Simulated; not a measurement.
In plane-wave PAW r²SCAN+D4, AuI in the tetragonal phase (P4_2/ncm; Au on 4c, I on 4e) relaxes to a = 4.313 Å, c = 14.125 Å. Au has 2 nearest neighbours from 2.63 Å (linear); I has 2 nearest neighbours from 2.63 Å (bent). Against the elements it lies at -0.050 eV/atom, with no fitted shifts.

It is gapped at this level: 1.76 eV (indirect). The valence maximum lies at Γ and the conduction minimum on the Γ–X line, 93 % of the way from Γ (4 equivalent valleys). The screened hybrid HSE06 puts the gap at 2.37 eV. Gap from r²SCAN+D4 with spin–orbit coupling: 1.57 eV. The electron mass is 0.42, 0.45, 0.74 mₑ (principal values).

An equation-of-state fit gives a bulk modulus of 14.4 GPa. Bader charges are Au +0.05, I -0.05 e.

Measured, for comparison: ΔH_f (eV/atom) 0.01 [room temperature; 298 K; as given in Amanda Wang, Ryan Kingsbury, Matthew McDermott et al., Scientific Reports (2021), doi:10.1038/s41598-021-94550-5] against -0.05. The calculation is for a static lattice.

The workflow started from a Materials Project entry (that database holds measured and hypothetical structures alike); the Crystallography Open Database files this formula in space group No. 138, but the cells were not matched. Its standing as an ambient phase is unchecked. The r²SCAN+D4 relaxation kept the symmetry of its start; its stability against distortions is not shown here. The references are the lowest solids computed at this level, not always the standard phases. Scalar-relativistic: spin–orbit coupling is off unless named, which matters more the heavier the elements.

Potentials: the later of the program's two PAW sets.
